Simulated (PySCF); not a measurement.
# N2 (nitrogen): TPSS/def2-TZVPPD

What is the vertical ionisation energy of N2 (nitrogen) at TPSS/def2-TZVPPD? 

The results are computed with PySCF 2.14.0.

3 further runs of the same task are left out: 3 set aside as unsound or not needed. Runs told in other sessions of the task aren't counted.

**The experiment to reproduce.**

From NIST CCCBDB, for the gas: vertical ionisation energy 15.58 eV.

The results are compared with them further down.

### Step 1. Starting point

The species is N2 (2 atoms), meant as a singlet with charge 0. SMILES: `N#N`. Geometry: relaxed at PBE0-D4/def2-TZVP.

Bond lengths: N1–N2 1.090 Å.

### Step 2. A single-point energy at TPSS/def2-TZVPPD

Contents of start.xyz:

```xyz
2

N      0.465500    -0.150300     0.239800
N     -0.465500     0.150300    -0.239800
```

Contents of job.py:

```python
from pyscf import gto, dft

mol = gto.M(
    atom='start.xyz',
    spin=0,
    charge=0,
    verbose=3,
    basis='def2-tzvppd',
    max_memory=1860,
)

mf = dft.RKS(mol)
mf.xc = 'tpss'
mf.grids.level = 5
mf.conv_tol = 1e-10
mf.kernel()
if not mf.converged:
    mf = mf.newton().run(mf.mo_coeff, mf.mo_occ)

etot = mf.e_tot
print(f'total energy: {etot:.8f} hartree')
```

On the command line:

```
$ OMP_NUM_THREADS=1 python job.py
```

Standard output:

```text
converged SCF energy = -109.588983474497
total energy: -109.58898347 hartree
```

Run time: 6.9 s. Hardware: 1 thread of Arm Neoverse V1, shared host; peak memory 0.37 GiB.

### Step 3. The doublet cation at the same level

Contents of input.py:

```python
from pyscf import gto, dft

molecule = gto.M(
    atom='''
N      0.879668    -0.284026     0.453156
N     -0.879668     0.284026    -0.453156
''',
    spin=1,
    max_memory=1860,
    unit='bohr',
    verbose=3,
    basis='def2-tzvppd',
    charge=1,
)

myscf = dft.UKS(molecule, xc='tpss')
myscf.conv_tol = 1e-10
myscf.grids.level = 5
myscf.kernel()
if not myscf.converged:
    myscf = myscf.newton().run(myscf.mo_coeff, myscf.mo_occ)

e_final = myscf.e_tot
print(f'total energy: {e_final:.8f} hartree')
```

On the command line:

```
$ OMP_NUM_THREADS=1 python input.py
```

Standard output:

```text
converged SCF energy = -109.022660264365  <S^2> = 0.75318346  2S+1 = 2.0031809
total energy: -109.02266026 hartree
```

Wall time 14 s (1 thread of Arm Neoverse V1, shared host); peak memory 0.39 GiB.

### Step 4. Results

Level: TPSS/def2-TZVPPD.

| quantity | value |
| --- | --- |
| singlet N2: total energy | -109.58898 Eh |
| singlet N2: dipole moment | 0.00 D |
| singlet N2: HOMO energy | -10.42 eV |
| singlet N2: LUMO energy | -1.63 eV |
| singlet N2: HOMO–LUMO gap | 8.79 eV |
| doublet cation: total energy | -109.02266 Eh |
| doublet cation: HOMO energy (highest over α and β) | -22.69 eV |
| doublet cation: LUMO energy (lowest over α and β) | -20.45 eV |
| doublet cation: ⟨S²⟩ | 0.753 |
| vertical ionisation energy (to the doublet cation) | 15.410 eV |

In words: Removing an electron at fixed nuclei costs 15.41 eV (355 kcal/mol). −ε(HOMO) before ionisation, 10.42 eV, is 4.99 eV below this ionisation energy. The measured vertical value is 15.58 eV (NIST CCCBDB): this level is 0.17 eV (1.1 %) too low.
